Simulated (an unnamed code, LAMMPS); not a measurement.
α-quartz (SiO2): properties by level of theory

Reference values: lattice constant a 4.914 Å (measured, 298 K, no zero-point or thermal correction; as tabulated in Sutter and Yavaş (2016), arXiv:1612.07049); lattice parameter c 5.405 Å (measured, 298 K, no zero-point or thermal correction; as tabulated in Sutter and Yavaş (2016), arXiv:1612.07049).

```
level (code)                                 lattice parameter a (Å)  lattice parameter c (Å)
-------------------------------------------  -----------------------  -----------------------
ionic model matsui1994 (rigid ions, LAMMPS)                    4.877                    5.392
RPBE (unnamed code)                                                  5.102                        …
PBEsol-D3(BJ) (unnamed code)                                         4.873                    5.382
r²SCAN-D4 (unnamed code)                                             4.885                    5.389
```

Task: Fill in the missing entries.

Result: 
- RPBE (unnamed code), lattice parameter c (Å): 5.583

Differences from the reference values (errors of the level alone only where the reference is corrected to a static lattice):

```
level                   lattice constant a (%)  lattice parameter c (%)
----------------------  ----------------------  -----------------------
ionic model matsui1994                   -0.75                    -0.24
RPBE                                     +3.83                    +3.29
PBEsol-D3(BJ)                            -0.83                    -0.43
r²SCAN-D4                                -0.59                    -0.30
```

Nearest: lattice constant a, not ranked (reference at room or unstated temperature); lattice parameter c, not ranked (reference at room or unstated temperature).

Empirical potentials (ionic model matsui1994) are fitted to chosen data: where that held the value shown, agreement is built in, and what lay outside the fit can be far off.

Caveats: the RPBE cell is over a tenth larger in volume than the measured one, though still α-quartz by symmetry: the level's own overestimate. The unnamed code's density-functional and Hartree–Fock values are scalar-relativistic unless marked +SOC, with PAW data made under PBE.

Differences are worked out from the printed values.

Static lattice: no zero-point or thermal effects.
